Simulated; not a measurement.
# BeBH (triplet): one geometry, many settings at scale of all distances = 1.000

Aim: run BeBH (triplet) at one geometry under a spread of methods and options, and see what each costs and gives.

Method: the settings change from run to run; program: unnamed code, Gaussian basis.

27 further runs of the same task are left out: 9 for a known fault of the program, 10 that didn't finish, 8 set aside as unsound or not needed. Runs told in other sessions of the task aren't counted.

## 1. The geometry

The geometry derives from a PBE0/def2-TZVP stationary point (not a proven minimum). All distances are scaled together.

3 atoms, charge 0, spin multiplicity 3.

Atoms are counted from 1 here; the program's logs count them from 0.

Bond lengths: B1–Be2 1.813 Å, B1–H3 1.189 Å. Angles: Be2–B1–H3 180.0°.

## 2. CCSD(T) on ROHF/STO-3G

The input, in.yaml:

```yaml
crystal:
  periodic: [false, false, false]
  atoms:
    - {symbol: B, position_ang: [0.000000, 0.000000, 0.207806]}
    - {symbol: Be, position_ang: [0.000000, 0.000000, -1.605007]}
    - {symbol: H, position_ang: [0.000000, 0.000000, 1.397201]}
basis:
  gaussian: {orbitals: STO-3G, fitting: {mean_field: def2-universal-jkfit}}
magnetization: {spin_polarized: false, initial_magnetization: 2}
correlation: {method: ccsd_t, electrons: valence}
accuracy: high
scf: {omitted_lower_state_checks: [cluster_reference]}
output: {forces: true}
```

Run with:

```console
> dft run in.yaml --threads 1 --pin off --events-out ev --progress --plain --max-ram 2393MiB
```

Log, shortened:

```text
Functional definition: HF
  name "HF"
  cite "Fock, Z. Phys. 61, 126 (1930) doi:10.1007/BF01340294"
  parent pbe
[...]
144 factors; integrals over basis functions are off by at most 3.9e-3 eV
[...]
mean field -1067.01555249 eV, -39.2120983048 hartree, gradient 5.0e-9 eV, S^2 2.000000; 3 other end points of the search recorded, 0 dependent functions left out
1 core orbitals not correlated: weight in the atoms' cores, before any rotation towards them, 1.000 or more for the frozen orbitals, at most 0.000 for the correlated occupied ones
reference -1067.01555249 eV, -39.2120983048 hartree; 5, 3 occupied and 5, 7 virtual orbitals, 144 factors
second order -0.96718326 eV of doubles, -0.02779719 eV of singles
cycle   1  -1.31414164 eV  change   -3.2e-1 eV  update   5.8e-2
[...]
cycle  21  -1.55168892 eV  change  -1.8e-10 eV  update  7.6e-10
perturbative correction -0.02585224 eV, -0.0009500525 hartree
[...]
Total energy: -1068.59309366 eV, -39.2700718735 hartree
Atom 0 at     0.000000     0.000000     0.207806 Å, force     0.000000     0.000000    -0.618208 eV/Å
Atom 1 at     0.000000     0.000000    -1.605007 Å, force     0.000000    -0.000000     0.710667 eV/Å
Atom 2 at     0.000000     0.000000     1.397201 Å, force    -0.000000    -0.000000    -0.092459 eV/Å
Dipole moment:    -0.000000    -0.000000     0.226292 e Å
Checks for a lower state left out: cluster_reference
```

Wall time 0.27 s (1 thread of Arm Neoverse V1, shared host).

From the report: correlation -1.5775 eV; T1 0.022; largest double amplitude 0.07.

## 3. MRCISD+Q(2,3)/cc-pVDZ

The input, in.yaml:

```yaml
crystal:
  periodic: [false, false, false]
  atoms:
    - {symbol: B, position_ang: [0.000000, 0.000000, 0.207806]}
    - {symbol: Be, position_ang: [0.000000, 0.000000, -1.605007]}
    - {symbol: H, position_ang: [0.000000, 0.000000, 1.397201]}
basis:
  gaussian: {orbitals: cc-pVDZ}
magnetization: {spin_polarized: false, initial_magnetization: 2}
correlation: {method: fic_mrcisd_q, electrons: outside_noble_gas, active_space: {window: {electrons: 2, orbitals: 3}}}
```

Same command.

Log, shortened:

```text
Functional definition: HF
  name "HF"
  cite "Fock, Z. Phys. 61, 126 (1930) doi:10.1007/BF01340294"
  parent pbe
[...]
307 factors; integrals over basis functions are off by at most 1.1e-3 eV
[...]
mean field -1082.03371044 eV, -39.7640054300 hartree, gradient 9.3e-7 eV, S^2 2.000000; 2 other end points of the search recorded, 0 dependent functions left out
reference -1082.03371044 eV, -39.7640054300 hartree; 6, 4 occupied and 27, 29 virtual orbitals, 307 factors
state -1082.03371044 eV, -39.7640054300 hartree
contracted CI cycle   1: correlation 0.00000000 eV, 0.0000000000 hartree, residual 1.14e1 eV
contracted CI cycle   2: correlation -2.59212314 eV, -0.0952587685 hartree, residual 1.65e0 eV
contracted CI cycle   3: correlation -2.66843414 eV, -0.0980631461 hartree, residual 5.24e-1 eV
contracted CI cycle   4: correlation -2.67645302 eV, -0.0983578341 hartree, residual 1.81e-1 eV
contracted CI cycle   5: correlation -2.67734395 eV, -0.0983905754 hartree, residual 5.83e-2 eV
contracted CI cycle   6: correlation -2.67743462 eV, -0.0983939074 hartree, residual 1.93e-2 eV
contracted CI cycle   7: correlation -2.67744470 eV, -0.0983942780 hartree, residual 6.55e-3 eV
contracted CI cycle   8: correlation -2.67744593 eV, -0.0983943232 hartree, residual 2.18e-3 eV
contracted CI cycle   9: correlation -2.67744606 eV, -0.0983943278 hartree, residual 6.91e-4 eV
state -1082.03371044 eV, -39.7640054300 hartree; corrected -1084.90551598 eV, -39.8695423370 hartree
WARN: 1 active orbitals are nearly empty or full. The corrections depend on them more than the energy does, and are more stable in an active space without them
Total energy: -1084.90551598 eV, -39.8695423370 hartree
```

It took 0.51 s on 1 thread of Arm Neoverse V1, shared host.

From the report: 2 determinants; active occupations 1.00, 1.00, 0.00. The report marks this result as in doubt.

## 4. CCSD(T)/cc-pVDZ

Edit in.yaml of step 3 so:

```diff
@@ -9,2 +9,3 @@
 magnetization: {spin_polarized: false, initial_magnetization: 2}
-correlation: {method: fic_mrcisd_q, electrons: outside_noble_gas, active_space: {window: {electrons: 2, orbitals: 3}}}
+hamiltonian: {xc: {name: B3LYP}}
+correlation: {method: ccsd_t, electrons: outside_noble_gas}
```

Launched as before.

Log, shortened:

```text
Functional definition: B3LYP
  name "B3LYP"
  cite "Stephens, Devlin, Chabalowski & Frisch, J. Phys. Chem. 98, 11623 (1994) doi:10.1021/j100096a001"
  cite "Becke, Phys. Rev. A 38, 3098 (1988) doi:10.1103/PhysRevA.38.3098"
  cite "Lee, Yang & Parr, Phys. Rev. B 37, 785 (1988) doi:10.1103/PhysRevB.37.785"
  cite "Vosko, Wilk & Nusair, Can. J. Phys. 58, 1200 (1980) doi:10.1139/p80-159"
[...]
307 factors; integrals over basis functions are off by at most 1.1e-3 eV
[...]
mean field -1089.14186994 eV, -40.0252254736 hartree, gradient 9.4e-7 eV, S^2 2.000000; 8 other end points of the search recorded, 0 dependent functions left out
[...]
2 core orbitals not correlated: weight in the atoms' cores, before any rotation towards them, 1.000 or more for the frozen orbitals, at most 0.000 for the correlated occupied ones
reference -1081.90861979 eV, -39.7594084332 hartree; 4, 2 occupied and 27, 29 virtual orbitals, 307 factors
second order -2.13796858 eV of doubles, -0.10891348 eV of singles
cycle   1  -2.68945361 eV  change   -4.4e-1 eV  update   5.2e-2
[...]
cycle  11  -2.86338807 eV  change   -1.2e-7 eV  update   2.8e-6
perturbative correction -0.06952454 eV, -0.0025549798 hartree
Total energy: -1084.84153240 eV, -39.8671909838 hartree
```

Wall time 3.5 s (1 thread of Arm Neoverse V1, shared host).

From the report: correlation -2.9329 eV; T1 0.019; largest double amplitude 0.06. The orbitals are Kohn-Sham ones, so correlation energy and T1 don't compare with those on Hartree-Fock orbitals.

## 5. CCSDT(Q)/B/def2-SVP

The input, in.yaml:

```yaml
crystal:
  periodic: [false, false, false]
  atoms:
    - {symbol: B, position_ang: [0.000000, 0.000000, 0.207806]}
    - {symbol: Be, position_ang: [0.000000, 0.000000, -1.605007]}
    - {symbol: H, position_ang: [0.000000, 0.000000, 1.397201]}
basis:
  gaussian: {orbitals: def2-SVP}
magnetization: {spin_polarized: true, initial_magnetization: 2}
hamiltonian: {xc: {name: PBE0}}
correlation: {method: ccsdt_q_b, electrons: valence, diis_vectors: 12}
```

Same command.

Log, shortened:

```text
Functional definition: PBE0
  name "PBE0"
  cite "Adamo & Barone, J. Chem. Phys. 110, 6158 (1999) doi:10.1063/1.478522"
  cite "Perdew, Burke & Ernzerhof, Phys. Rev. Lett. 77, 3865 (1996) doi:10.1103/PhysRevLett.77.3865"
  parent pbe
[...]
528 factors; integrals over basis functions are off by at most 2.0e-7 eV
[...]
mean field -1086.10393021 eV, -39.9135832475 hartree, gradient 2.1e-6 eV, S^2 2.002809; 8 other end points of the search recorded, 0 dependent functions left out
1 core orbitals not correlated: weight in the atoms' cores, before any rotation towards them, 1.000 or more for the frozen orbitals, at most 0.000 for the correlated occupied ones
reference -1080.91639181 eV, -39.7229447275 hartree; 5, 3 occupied and 22, 24 virtual orbitals, 528 factors
second order -2.00025898 eV of doubles, -0.06774013 eV of singles
cycle   1  -2.47037483 eV  change   -4.0e-1 eV  update   5.4e-2
[...]
cycle  15  -2.71500259 eV  change   -3.5e-7 eV  update   7.4e-7
perturbative correction -0.00192911 eV, -0.0000708934 hartree
Total energy: -1083.63332350 eV, -39.8227901257 hartree
```

It took 6.5 s on 1 thread of Arm Neoverse V1, shared host.

From the report: ⟨S²⟩ of the determinant 2.003 (pure triplet: 2.00); correlation -2.7169 eV; T1 0.011; largest double amplitude 0.06. The orbitals are Kohn-Sham ones, so correlation energy and T1 don't compare with those on Hartree-Fock orbitals.

## 6. CASCI(4,3)/STO-3G

The input, in.yaml:

```yaml
crystal:
  periodic: [false, false, false]
  atoms:
    - {symbol: B, position_ang: [0.000000, 0.000000, 0.207806]}
    - {symbol: Be, position_ang: [0.000000, 0.000000, -1.605007]}
    - {symbol: H, position_ang: [0.000000, 0.000000, 1.397201]}
basis:
  gaussian: {orbitals: STO-3G}
magnetization: {spin_polarized: false, initial_magnetization: 2}
correlation: {active_space: {window: {electrons: 4, orbitals: 3}, fixed_orbitals: true}}
output: {forces: true}
```

Launched as before.

Log, shortened:

```text
Functional definition: HF
  name "HF"
  cite "Fock, Z. Phys. 61, 126 (1930) doi:10.1007/BF01340294"
  parent pbe
[...]
133 factors; integrals over basis functions are off by at most 1.0e-3 eV
[...]
mean field -1067.00913814 eV, -39.2118625819 hartree, gradient 2.1e-6 eV, S^2 2.000000; 3 other end points of the search recorded, 0 dependent functions left out
reference -1067.00913814 eV, -39.2118625819 hartree; 6, 4 occupied and 5, 7 virtual orbitals, 133 factors
state -1067.00913814 eV, -39.2118625819 hartree
[...]
Total energy: -1067.00913814 eV, -39.2118625819 hartree
Atom 0 at     0.000000     0.000000     0.207806 Å, force    -0.000000    -0.000000    -0.305405 eV/Å
Atom 1 at     0.000000     0.000000    -1.605007 Å, force    -0.000000     0.000000     1.351155 eV/Å
Atom 2 at     0.000000     0.000000     1.397201 Å, force     0.000000     0.000000    -1.045750 eV/Å
Dipole moment:     0.000000    -0.000000     0.135061 e Å
```

Run time: 0.09 s. Hardware: 1 thread of Arm Neoverse V1, shared host.

From the report: 4 determinants; active occupations 2.00, 1.00, 1.00. With so small a space the active step adds no correlation: the energy is the mean field's.

## 7. CCSD on UHF/cc-pVDZ

The input, in.yaml:

```yaml
crystal:
  periodic: [false, false, false]
  atoms:
    - {symbol: B, position_ang: [0.000000, 0.000000, 0.207806]}
    - {symbol: Be, position_ang: [0.000000, 0.000000, -1.605007]}
    - {symbol: H, position_ang: [0.000000, 0.000000, 1.397201]}
basis:
  gaussian: {orbitals: cc-pVDZ}
magnetization: {spin_polarized: true, initial_magnetization: 2}
correlation: {method: ccsd, electrons: outside_noble_gas, diis_vectors: 2}
```

Same command.

Log, shortened:

```text
Functional definition: HF
  name "HF"
  cite "Fock, Z. Phys. 61, 126 (1930) doi:10.1007/BF01340294"
  parent pbe
[...]
307 factors; integrals over basis functions are off by at most 1.1e-3 eV
[...]
mean field -1082.10809392 eV, -39.7667389723 hartree, gradient 9.1e-7 eV, S^2 2.008302; 6 other end points of the search recorded, 0 dependent functions left out
determinant -1082.10809392 eV, -39.7667389723 hartree, with singles and doubles -1084.80451482 eV, -39.8658306126 hartree
determinant -1080.75958916 eV, -39.7171823364 hartree, with singles and doubles -1083.94899906 eV, -39.8343909886 hartree
2 core orbitals not correlated: weight in the atoms' cores, before any rotation towards them, 1.000 or more for the frozen orbitals, at most 0.000 for the correlated occupied ones
reference -1082.10809392 eV, -39.7667389723 hartree; 4, 2 occupied and 27, 29 virtual orbitals, 307 factors
second order -2.03621019 eV of doubles, -0.00000000 eV of singles
cycle   1  -2.69638051 eV  change    4.0e-5 eV  update   3.9e-4
[...]
cycle   8  -2.69638241 eV  change   -4.0e-6 eV  update   3.0e-6
Total energy: -1084.80447633 eV, -39.8658291981 hartree
```

It took 0.78 s on 1 thread of Arm Neoverse V1, shared host.

From the report: ⟨S²⟩ of the determinant 2.008 (pure triplet: 2.00); correlation -2.6964 eV; T1 0.016; largest double amplitude 0.05.

## 8. BCCD(T)/6-31++G**

Edit in.yaml of step 7 so:

```diff
@@ -7,4 +7,5 @@
 basis:
-  gaussian: {orbitals: cc-pVDZ}
+  gaussian: {orbitals: "6-31++G**", fitting: {mean_field: def2-universal-jkfit}}
 magnetization: {spin_polarized: true, initial_magnetization: 2}
-correlation: {method: ccsd, electrons: outside_noble_gas, diis_vectors: 2}
+hamiltonian: {xc: {name: B3LYP}, pseudopotentials: {relativity: scalar}}
+correlation: {method: bccd_t, electrons: valence}
```

Launched as before.

Log, shortened:

```text
Functional definition: B3LYP
  name "B3LYP"
  cite "Stephens, Devlin, Chabalowski & Frisch, J. Phys. Chem. 98, 11623 (1994) doi:10.1021/j100096a001"
  cite "Becke, Phys. Rev. A 38, 3098 (1988) doi:10.1103/PhysRevA.38.3098"
  cite "Lee, Yang & Parr, Phys. Rev. B 37, 785 (1988) doi:10.1103/PhysRevB.37.785"
  cite "Vosko, Wilk & Nusair, Can. J. Phys. 58, 1200 (1980) doi:10.1139/p80-159"
[...]
144 factors; integrals over basis functions are off by at most 4.2e-1 eV
[...]
mean field -1089.45582001 eV, -40.0367629258 hartree, gradient 1.7e-6 eV, S^2 2.002402; 7 other end points of the search recorded, 0 dependent functions left out
1 core orbitals not correlated: weight in the atoms' cores, before any rotation towards them, 1.000 or more for the frozen orbitals, at most 0.000 for the correlated occupied ones
reference -1082.09354904 eV, -39.7662044579 hartree; 5, 3 occupied and 38, 40 virtual orbitals, 144 factors
second order -2.28211957 eV of doubles, -0.11245672 eV of singles
cycle   1  -2.76903265 eV  change   -3.8e-1 eV  update   4.8e-2
[...]
cycle  11  -2.93074226 eV  change   -9.4e-7 eV  update   4.1e-6
perturbative correction -0.07371627 eV, -0.0027090230 hartree
Total energy: -1085.09800757 eV, -39.8766162725 hartree
Relativity: scalar
```

Wall time 4.4 s (1 thread of Arm Neoverse V1, shared host).

From the report: ⟨S²⟩ of the determinant 2.002 (pure triplet: 2.00); correlation -3.0045 eV; largest double amplitude 0.04.

## 9. CCSD(T) on ROHF/6-31++G**

The input, in.yaml:

```yaml
crystal:
  periodic: [false, false, false]
  atoms:
    - {symbol: B, position_ang: [0.000000, 0.000000, 0.207806]}
    - {symbol: Be, position_ang: [0.000000, 0.000000, -1.605007]}
    - {symbol: H, position_ang: [0.000000, 0.000000, 1.397201]}
basis:
  gaussian: {orbitals: "6-31++G**"}
magnetization: {spin_polarized: false, initial_magnetization: 2}
correlation: {method: ccsd_t, electrons: outside_noble_gas, diis_vectors: 2}
scf: {lower_state_search: light}
output: {forces: true}
```

Launched as before.

Log, shortened:

```text
Functional definition: HF
  name "HF"
  cite "Fock, Z. Phys. 61, 126 (1930) doi:10.1007/BF01340294"
  parent pbe
[...]
382 factors; integrals over basis functions are off by at most 1.1e-3 eV
[...]
mean field -1081.97088721 eV, -39.7616967188 hartree, gradient 7.3e-6 eV, S^2 2.000000; 4 other end points of the search recorded, 0 dependent functions left out
[...]
determinant -1081.97088721 eV, -39.7616967188 hartree, with singles and doubles -1084.70864087 eV, -39.8623073102 hartree
determinant -1080.60980412 eV, -39.7116778377 hartree, with singles and doubles -1083.83349369 eV, -39.8301462444 hartree
2 core orbitals not correlated: weight in the atoms' cores, before any rotation towards them, 1.000 or more for the frozen orbitals, at most 0.000 for the correlated occupied ones
reference -1081.97088721 eV, -39.7616967188 hartree; 4, 2 occupied and 38, 40 virtual orbitals, 382 factors
second order -2.09851379 eV of doubles, -0.03691241 eV of singles
cycle   1  -2.71157029 eV  change   -1.6e-1 eV  update   1.9e-2
[...]
cycle  16  -2.72841982 eV  change   -1.6e-7 eV  update   6.2e-7
perturbative correction -0.07173923 eV, -0.0026363680 hartree
[...]
Total energy: -1084.77104626 eV, -39.8646006659 hartree
Atom 0 at     0.000000     0.000000     0.207806 Å, force     0.000000     0.000000     0.121393 eV/Å
Atom 1 at     0.000000     0.000000    -1.605007 Å, force    -0.000000    -0.000000     0.028653 eV/Å
Atom 2 at     0.000000     0.000000     1.397201 Å, force    -0.000000     0.000000    -0.150046 eV/Å
Dipole moment:     0.000000     0.000000     0.197414 e Å
```

Run time: 2.2 s. Hardware: 1 thread of Arm Neoverse V1, shared host.

From the report: correlation -2.8002 eV; T1 0.019; largest double amplitude 0.04.

## 10. CASSCF(2,3)/cc-pVDZ

The input, in.yaml:

```yaml
crystal:
  periodic: [false, false, false]
  atoms:
    - {symbol: B, position_ang: [0.000000, 0.000000, 0.207806]}
    - {symbol: Be, position_ang: [0.000000, 0.000000, -1.605007]}
    - {symbol: H, position_ang: [0.000000, 0.000000, 1.397201]}
basis:
  gaussian: {orbitals: cc-pVDZ}
magnetization: {spin_polarized: false, initial_magnetization: 2}
correlation: {active_space: {window: {electrons: 2, orbitals: 3}}}
scf: {lower_state_search: off}
output: {forces: true}
```

Launched as before.

Log, shortened:

```text
Functional definition: HF
  name "HF"
  cite "Fock, Z. Phys. 61, 126 (1930) doi:10.1007/BF01340294"
  parent pbe
[...]
307 factors; integrals over basis functions are off by at most 1.1e-3 eV
[...]
mean field -1082.03371044 eV, -39.7640054300 hartree, gradient 9.3e-7 eV, S^2 2.000000; 0 other end points of the search recorded, 0 dependent functions left out
reference -1082.03371044 eV, -39.7640054300 hartree; 6, 4 occupied and 27, 29 virtual orbitals, 307 factors
state -1082.03371044 eV, -39.7640054300 hartree
[...]
Total energy: -1082.03371044 eV, -39.7640054300 hartree
Atom 0 at     0.000000     0.000000     0.207806 Å, force    -0.000000     0.000000     0.052165 eV/Å
Atom 1 at     0.000000     0.000000    -1.605007 Å, force     0.000000    -0.000000    -0.064734 eV/Å
Atom 2 at     0.000000     0.000000     1.397201 Å, force    -0.000000    -0.000000     0.012569 eV/Å
Dipole moment:    -0.000000    -0.000000     0.187951 e Å
Checks for a lower state left out: stability, starts, cluster_reference, orbital_swaps, neighbouring_geometries, increment
```

It took 0.18 s on 1 thread of Arm Neoverse V1, shared host.

From the report: 9 determinants; active occupations 1.00, 1.00, 0.00. With so small a space the active step adds no correlation: the energy is the mean field's.

## 11. The runs in one table

Where basis and cores are those of an earlier FCI/cc-pVDZ run (-1084.8961 eV), and the records show the same count of frozen orbitals and kind of state, the miss against it is given; a blank cell means that this couldn't be shown. † marks a result that the program doubts.

```
                                                level         correlated  functions  energy (eV)  from FCI (meV)    time
                               CCSD(T) on ROHF/STO-3G            valence         11   -1068.5931                  0.27 s
                              MRCISD+Q(2,3)/cc-pVDZ †  outside noble gas         33   -1084.9055            -9.4  0.51 s
                  CCSD(T)/cc-pVDZ (on B3LYP orbitals)  outside noble gas         33   -1084.8415            54.6   3.5 s
               CCSDT(Q)/B/def2-SVP (on PBE0 orbitals)            valence         28   -1083.6333                   6.5 s
                                    CASCI(4,3)/STO-3G                            11   -1067.0091                  0.09 s
                                  CCSD on UHF/cc-pVDZ  outside noble gas         33   -1084.8045            91.7  0.78 s
BCCD(T)/6-31++G** (on B3LYP orbitals, relativity set)            valence         44   -1085.0980                   4.4 s
                            CCSD(T) on ROHF/6-31++G**  outside noble gas         44   -1084.7710                   2.2 s
                                  CASSCF(2,3)/cc-pVDZ                            33   -1082.0337          2862.4  0.18 s
```

## 12. Outcome

| quantity | value |
| --- | --- |
| runs | 9 |
| quickest | CASCI(4,3)/STO-3G, 0.09 s |
| slowest | CCSDT(Q)/B/def2-SVP (on PBE0 orbitals), 6.5 s |

**Reading.** Total energies in different bases, with other cores or another treatment of relativity can't be set against each other. CCSDT(Q)/B/def2-SVP (on PBE0 orbitals) took 72 times as long as CASCI(4,3)/STO-3G; the jobs differ in more than the method. Among the correlated runs with a miss given, it spans -9 to +92 meV. Hartree-Fock, CASSCF and CASCI lack dynamic correlation by design. Cores frozen from Kohn-Sham orbitals shift the total energy.
